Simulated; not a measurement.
**NH₃F (doublet): one geometry, many settings at distance N1–H4 along a hydrogen transfer = 1.504 Å**

What do other methods and options give for NH₃F (doublet) at this geometry, and how long do they take?

The runs use an electronic-structure code, Gaussian basis; the settings change from run to run.

7 further runs of the same task are left out: 1 for a mislabelled method, 6 that didn't finish.

## 1. The system

The geometry derives from fragments relaxed apart (PBE0/def2-TZVP) and kept rigid, so it is no stationary point. A hydrogen atom is moved between rigid fragments.

5 atoms, charge 0, spin multiplicity 2.

Atoms are counted from 1 here; the program's logs count them from 0.

Bond lengths: N1–H2 1.012 Å, N1–H3 1.012 Å, H4–F5 0.982 Å. Angles: H2–N1–H3 107.1°.

## 2. MRCISD+Q(1,3)/6-31G

in.yaml

```yaml
crystal:
  periodic: [false, false, false]
  atoms:
    - {symbol: N, position_ang: [-1.336334, -0.015822, -0.024626]}
    - {symbol: H, position_ang: [-1.633614, 0.952012, -0.024625]}
    - {symbol: H, position_ang: [-1.633614, -0.418121, 0.855634]}
    - {symbol: H, position_ang: [0.167666, -0.015821, -0.024626]}
    - {symbol: F, position_ang: [1.149666, -0.015821, -0.024626]}
basis:
  gaussian: {orbitals: 6-31G}
magnetization: {spin_polarized: false, initial_magnetization: 1}
correlation: {method: fic_mrcisd_q, electrons: all, active_space: {window: {electrons: 1, orbitals: 3}}}
scf: {lower_state_search: full}
```

Started as:

```bash
$ dft run in.yaml --threads 1 --pin off --events-out ev --progress --plain --max-ram 2393MiB
```

Log, shortened:

```text
Functional definition: HF
  name "HF"
  cite "Fock, Z. Phys. 61, 126 (1930) doi:10.1007/BF01340294"
  parent pbe
[...]
303 factors; integrals over basis functions are off by at most 2.7e-4 eV
[...]
mean field -4231.83197091 eV, -155.5169564921 hartree, gradient 2.3e-6 eV, S^2 0.750000; 6 other end points of the search recorded, 0 dependent functions left out
reference -4231.83197091 eV, -155.5169564921 hartree; 10, 9 occupied and 14, 15 virtual orbitals, 303 factors
state -4231.83197091 eV, -155.5169564921 hartree
contracted CI cycle   1: correlation 0.00000000 eV, 0.0000000000 hartree, residual 2.61e1 eV
contracted CI cycle   2: correlation -5.85291983 eV, -0.2150908363 hartree, residual 3.63e0 eV
contracted CI cycle   3: correlation -6.02806051 eV, -0.2215271377 hartree, residual 9.43e-1 eV
contracted CI cycle   4: correlation -6.03917850 eV, -0.2219357165 hartree, residual 2.60e-1 eV
contracted CI cycle   5: correlation -6.04040666 eV, -0.2219808505 hartree, residual 1.08e-1 eV
contracted CI cycle   6: correlation -6.04061599 eV, -0.2219885432 hartree, residual 4.64e-2 eV
contracted CI cycle   7: correlation -6.04066017 eV, -0.2219901667 hartree, residual 1.88e-2 eV
contracted CI cycle   8: correlation -6.04066594 eV, -0.2219903789 hartree, residual 7.44e-3 eV
contracted CI cycle   9: correlation -6.04066695 eV, -0.2219904160 hartree, residual 3.40e-3 eV
contracted CI cycle  10: correlation -6.04066716 eV, -0.2219904238 hartree, residual 1.49e-3 eV
state -4231.83197091 eV, -155.5169564921 hartree; corrected -4238.28229166 eV, -155.7540014077 hartree
WARN: 2 active orbitals are nearly empty or full. The corrections depend on them more than the energy does, and are more stable in an active space without them
Total energy: -4238.28229166 eV, -155.7540014077 hartree
```

Run time: 1 s. Hardware: 1 thread of Arm Neoverse V1, shared host.

From the report: 2 determinants; active occupations 1.00, 0.00, 0.00. The report marks this result as in doubt.

## 3. CCSD(T)/cc-pVDZ

Edit in.yaml of step 2 so:

```diff
@@ -9,5 +9,5 @@
 basis:
-  gaussian: {orbitals: 6-31G}
+  gaussian: {orbitals: cc-pVDZ}
 magnetization: {spin_polarized: false, initial_magnetization: 1}
-correlation: {method: fic_mrcisd_q, electrons: all, active_space: {window: {electrons: 1, orbitals: 3}}}
-scf: {lower_state_search: full}
+hamiltonian: {xc: {name: B3LYP}}
+correlation: {method: ccsd_t, electrons: outside_noble_gas, diis_vectors: 12}
```

The command is unchanged.

Log, shortened:

```text
Functional definition: B3LYP
  name "B3LYP"
  cite "Stephens, Devlin, Chabalowski & Frisch, J. Phys. Chem. 98, 11623 (1994) doi:10.1021/j100096a001"
  cite "Becke, Phys. Rev. A 38, 3098 (1988) doi:10.1103/PhysRevA.38.3098"
  cite "Lee, Yang & Parr, Phys. Rev. B 37, 785 (1988) doi:10.1103/PhysRevB.37.785"
  cite "Vosko, Wilk & Nusair, Can. J. Phys. 58, 1200 (1980) doi:10.1139/p80-159"
[...]
394 factors; integrals over basis functions are off by at most 1.7e-3 eV
[...]
mean field -4253.73203081 eV, -156.3217688491 hartree, gradient 5.7e-6 eV, S^2 0.750000; 0 other end points of the search recorded, 0 dependent functions left out
[...]
2 core orbitals not correlated: weight in the atoms' cores, before any rotation towards them, 1.000 or more for the frozen orbitals, at most 0.000 for the correlated occupied ones
reference -4233.18454006 eV, -155.5666624918 hartree; 8, 7 occupied and 33, 34 virtual orbitals, 394 factors
second order -9.92069317 eV of doubles, -0.31842412 eV of singles
cycle   1  -10.36015191 eV  change   -1.2e-1 eV  update   5.9e-2
[...]
cycle  13  -10.62605038 eV  change    6.1e-6 eV  update   1.8e-5
perturbative correction -0.16530582 eV, -0.0060748770 hartree
Total energy: -4243.97589627 eV, -155.9632375178 hartree
```

It took 2.8 s on 1 thread of Arm Neoverse V1, shared host.

From the report: correlation -10.7914 eV; T1 0.017; largest double amplitude 0.04. The orbitals are Kohn-Sham ones, so correlation energy and T1 don't compare with those on Hartree-Fock orbitals.

## 4. BCCD/def2-mTZVP

Edit in.yaml of step 3 so:

```diff
@@ -9,5 +9,5 @@
 basis:
-  gaussian: {orbitals: cc-pVDZ}
-magnetization: {spin_polarized: false, initial_magnetization: 1}
+  gaussian: {orbitals: def2-mTZVP}
+magnetization: {spin_polarized: true, initial_magnetization: 1}
 hamiltonian: {xc: {name: B3LYP}}
-correlation: {method: ccsd_t, electrons: outside_noble_gas, diis_vectors: 12}
+correlation: {method: bccd, electrons: outside_noble_gas}
```

The command is unchanged.

Log, shortened:

```text
Functional definition: B3LYP
  name "B3LYP"
  cite "Stephens, Devlin, Chabalowski & Frisch, J. Phys. Chem. 98, 11623 (1994) doi:10.1021/j100096a001"
  cite "Becke, Phys. Rev. A 38, 3098 (1988) doi:10.1103/PhysRevA.38.3098"
  cite "Lee, Yang & Parr, Phys. Rev. B 37, 785 (1988) doi:10.1103/PhysRevB.37.785"
  cite "Vosko, Wilk & Nusair, Can. J. Phys. 58, 1200 (1980) doi:10.1139/p80-159"
[...]
410 factors; integrals over basis functions are off by at most 1.5e-3 eV
[...]
mean field -4255.54649239 eV, -156.3884490825 hartree, gradient 3.0e-7 eV, S^2 0.753175; 0 other end points of the search recorded, 0 dependent functions left out
2 core orbitals not correlated: weight in the atoms' cores, before any rotation towards them, 1.000 or more for the frozen orbitals, at most 0.000 for the correlated occupied ones
reference -4234.44296926 eV, -155.6129089118 hartree; 8, 7 occupied and 37, 38 virtual orbitals, 410 factors
second order -10.17373136 eV of doubles, -0.39309088 eV of singles
cycle   1  -10.34325428 eV  change    2.2e-1 eV  update   7.3e-2
[...]
cycle  14  -10.64975027 eV  change   -4.9e-6 eV  update   9.5e-6
Total energy: -4245.09271953 eV, -156.0042800157 hartree
```

Wall time 2.5 s (1 thread of Arm Neoverse V1, shared host).

From the report: ⟨S²⟩ of the determinant 0.753 (pure doublet: 0.75); correlation -10.6498 eV; largest double amplitude 0.04.

## 5. BCCD(T)/cc-pVDZ

Edit in.yaml of step 4 so:

```diff
@@ -9,5 +9,6 @@
 basis:
-  gaussian: {orbitals: def2-mTZVP}
+  gaussian: {orbitals: cc-pVDZ}
 magnetization: {spin_polarized: true, initial_magnetization: 1}
-hamiltonian: {xc: {name: B3LYP}}
-correlation: {method: bccd, electrons: outside_noble_gas}
+hamiltonian: {xc: {name: PBE}}
+correlation: {method: bccd_t, electrons: valence}
+output: {forces: true}
```

Launched as before.

Log, shortened:

```text
Functional definition: PBE
  name "PBE"
  cite "Perdew, Burke & Ernzerhof, Phys. Rev. Lett. 77, 3865 (1996) doi:10.1103/PhysRevLett.77.3865"
  parent pbe
[...]
394 factors; integrals over basis functions are off by at most 1.7e-3 eV
[...]
mean field -4249.12109202 eV, -156.1523199741 hartree, gradient 8.5e-6 eV, S^2 0.752353; 6 other end points of the search recorded, 0 dependent functions left out
2 core orbitals not correlated: weight in the atoms' cores, before any rotation towards them, 1.000 or more for the frozen orbitals, at most 0.000 for the correlated occupied ones
reference -4233.02594082 eV, -155.5608340772 hartree; 8, 7 occupied and 33, 34 virtual orbitals, 394 factors
second order -10.02887168 eV of doubles, -0.41979926 eV of singles
cycle   1  -10.49886208 eV  change   -5.4e-2 eV  update   6.8e-2
[...]
cycle  17  -10.78186155 eV  change    7.9e-7 eV  update   6.3e-7
perturbative correction -0.15766394 eV, -0.0057940429 hartree
[...]
Total energy: -4243.96546631 eV, -155.9628542239 hartree
Atom 0 at    -1.336334    -0.015822    -0.024626 Å, force     0.505466    -0.345103    -0.537157 eV/Å
Atom 1 at    -1.633614     0.952012    -0.024625 Å, force    -0.680186     0.863096     0.102029 eV/Å
Atom 2 at    -1.633614    -0.418121     0.855634 Å, force    -0.680185    -0.265967     0.827410 eV/Å
Atom 3 at     0.167666    -0.015821    -0.024626 Å, force     2.025652    -0.427071    -0.664742 eV/Å
Atom 4 at     1.149666    -0.015821    -0.024626 Å, force    -1.170747     0.175045     0.272460 eV/Å
Dipole moment:    -0.812507     0.167840     0.261245 e Å
```

It took 11 s on 1 thread of Arm Neoverse V1, shared host.

From the report: ⟨S²⟩ of the determinant 0.752 (pure doublet: 0.75); correlation -10.9395 eV; largest double amplitude 0.04.

## 6. HF/cc-pVDZ

Edit in.yaml of step 5 so:

```diff
@@ -9,6 +9,5 @@
 basis:
-  gaussian: {orbitals: cc-pVDZ}
-magnetization: {spin_polarized: true, initial_magnetization: 1}
-hamiltonian: {xc: {name: PBE}}
-correlation: {method: bccd_t, electrons: valence}
-output: {forces: true}
+  gaussian: {orbitals: cc-pVDZ, fitting: {mean_field: def2-universal-jkfit}}
+magnetization: {spin_polarized: false, initial_magnetization: 1}
+hamiltonian: {xc: hf}
+output: {orbitals: {seedname: orbitals}}
```

Launched as before.

Log:

```text
Functional definition: HF
  name "HF"
  cite "Fock, Z. Phys. 61, 126 (1930) doi:10.1007/BF01340294"
  parent pbe
  exchange = exact_x
  correlation = 0
208 factors; integrals over basis functions are off by at most 2.0e-1 eV
mean field evaluation 1: about -4232.0692 eV, gradient 2.7e1 eV
mean field evaluation 2: about -4233.2466 eV, gradient 1.4e1 eV
mean field evaluation 4: about -4233.5289 eV, gradient 6.2e-1 eV
mean field evaluation 8: about -4196.5885 eV, gradient 6.6e1 eV
mean field -4233.53149012 eV, -155.5794126714 hartree, gradient 2.2e-5 eV, S^2 0.750000; 0 other end points of the search recorded, 0 dependent functions left out
reference -4233.53149012 eV, -155.5794126714 hartree; 10, 9 occupied and 33, 34 virtual orbitals, 208 factors
Total energy: -4233.53149012 eV, -155.5794126714 hartree
```

Wall time 0.15 s (1 thread of Arm Neoverse V1, shared host).

## 7. CASSCF(9,6)/cc-pVDZ

Edit in.yaml of step 6 so:

```diff
@@ -9,5 +9,5 @@
 basis:
-  gaussian: {orbitals: cc-pVDZ, fitting: {mean_field: def2-universal-jkfit}}
+  gaussian: {orbitals: cc-pVDZ}
 magnetization: {spin_polarized: false, initial_magnetization: 1}
-hamiltonian: {xc: hf}
-output: {orbitals: {seedname: orbitals}}
+correlation: {active_space: {window: {electrons: 9, orbitals: 6}}}
+accuracy: high
```

The command is unchanged.

Log, shortened:

```text
Functional definition: HF
  name "HF"
  cite "Fock, Z. Phys. 61, 126 (1930) doi:10.1007/BF01340294"
  parent pbe
[...]
867 factors; integrals over basis functions are off by at most 2.9e-9 eV
[...]
mean field -4233.53280493 eV, -155.5794609895 hartree, gradient 2.0e-8 eV, S^2 0.750000; 0 other end points of the search recorded, 0 dependent functions left out
reference -4233.53280493 eV, -155.5794609895 hartree; 10, 9 occupied and 33, 34 virtual orbitals, 867 factors
state -4234.17306599 eV, -155.6029901496 hartree
[...]
Total energy: -4234.17306599 eV, -155.6029901496 hartree
```

Run time: 4.3 s. Hardware: 1 thread of Arm Neoverse V1, shared host.

From the report: 90 determinants; active occupations 2.00, 2.00, 2.00, 1.98, 1.00, 0.02.

## 8. CCSD(T) on UHF/6-31G*

Edit in.yaml of step 7 so:

```diff
@@ -9,5 +9,6 @@
 basis:
-  gaussian: {orbitals: cc-pVDZ}
-magnetization: {spin_polarized: false, initial_magnetization: 1}
-correlation: {active_space: {window: {electrons: 9, orbitals: 6}}}
-accuracy: high
+  gaussian: {orbitals: "6-31G*"}
+magnetization: {spin_polarized: true, initial_magnetization: 1}
+correlation: {method: ccsd_t, electrons: outside_noble_gas}
+scf: {lower_state_search: light}
+output: {forces: true}
```

Same command.

Log, shortened:

```text
Functional definition: HF
  name "HF"
  cite "Fock, Z. Phys. 61, 126 (1930) doi:10.1007/BF01340294"
  parent pbe
[...]
358 factors; integrals over basis functions are off by at most 6.3e-4 eV
[...]
mean field -4232.91397171 eV, -155.5567192883 hartree, gradient 5.7e-6 eV, S^2 0.758137; 1 other end points of the search recorded, 0 dependent functions left out
determinant -4232.91397171 eV, -155.5567192883 hartree, with singles and doubles -4242.17481666 eV, -155.8970490630 hartree
determinant -4230.75919358 eV, -155.4775326526 hartree, with singles and doubles -4240.09672781 eV, -155.8206807061 hartree
2 core orbitals not correlated: weight in the atoms' cores, before any rotation towards them, 1.000 or more for the frozen orbitals, at most 0.000 for the correlated occupied ones
reference -4232.91397171 eV, -155.5567192883 hartree; 8, 7 occupied and 26, 27 virtual orbitals, 358 factors
second order -8.68195518 eV of doubles, -0.00000000 eV of singles
cycle   1  -9.26099389 eV  change   -1.5e-4 eV  update   1.7e-3
[...]
cycle  12  -9.26194037 eV  change    1.2e-6 eV  update   8.4e-7
perturbative correction -0.11532474 eV, -0.0042381061 hartree
[...]
Total energy: -4242.29123682 eV, -155.9013274250 hartree
Atom 0 at    -1.336334    -0.015822    -0.024626 Å, force     0.163509    -0.121893    -0.189728 eV/Å
Atom 1 at    -1.633614     0.952012    -0.024625 Å, force    -0.622116     0.686146    -0.005109 eV/Å
Atom 2 at    -1.633614    -0.418121     0.855634 Å, force    -0.622116    -0.289858     0.621937 eV/Å
Atom 3 at     0.167666    -0.015821    -0.024626 Å, force     1.590802    -0.456342    -0.710303 eV/Å
Atom 4 at     1.149666    -0.015821    -0.024626 Å, force    -0.510079     0.181947     0.283203 eV/Å
Dipole moment:    -0.831874     0.193026     0.300447 e Å
```

Run time: 3.7 s. Hardware: 1 thread of Arm Neoverse V1, shared host.

From the report: ⟨S²⟩ of the determinant 0.758 (pure doublet: 0.75); correlation -9.3773 eV; T1 0.011; largest double amplitude 0.05.

## 9. The runs in one table

Where basis and cores are those of an earlier UCCSDT(Q)/cc-pVDZ run (-4244.0307 eV), and the state is the same kind, the miss against it is given. † marks a result that the program doubts.

```
                              level         correlated  functions  energy (eV)  from UCCSDT(Q) (meV)    time
              MRCISD+Q(1,3)/6-31G †                all         24   -4238.2823                           1 s
CCSD(T)/cc-pVDZ (on B3LYP orbitals)  outside noble gas         43   -4243.9759                  54.8   2.8 s
BCCD/def2-mTZVP (on B3LYP orbitals)  outside noble gas         47   -4245.0927                         2.5 s
  BCCD(T)/cc-pVDZ (on PBE orbitals)            valence         43   -4243.9655                  65.2    11 s
                         HF/cc-pVDZ                            43   -4233.5315               10499.2  0.15 s
                CASSCF(9,6)/cc-pVDZ                            43   -4234.1731                9857.6   4.3 s
              CCSD(T) on UHF/6-31G*  outside noble gas         36   -4242.2912                         3.7 s
```

## 10. What came out

| quantity | value |
| --- | --- |
| runs | 7 |
| quickest | HF/cc-pVDZ, 0.15 s |
| slowest | BCCD(T)/cc-pVDZ (on PBE orbitals), 11 s |

What this shows: Total energies in different bases, with other cores or another treatment of relativity can't be set against each other. BCCD(T)/cc-pVDZ (on PBE orbitals) took 74 times as long as HF/cc-pVDZ; the jobs differ in more than the method. Among the correlated runs with a miss given, it spans +55 to +65 meV. Hartree-Fock, CASSCF and CASCI lack dynamic correlation by design. Cores frozen from Kohn-Sham orbitals shift the total energy.
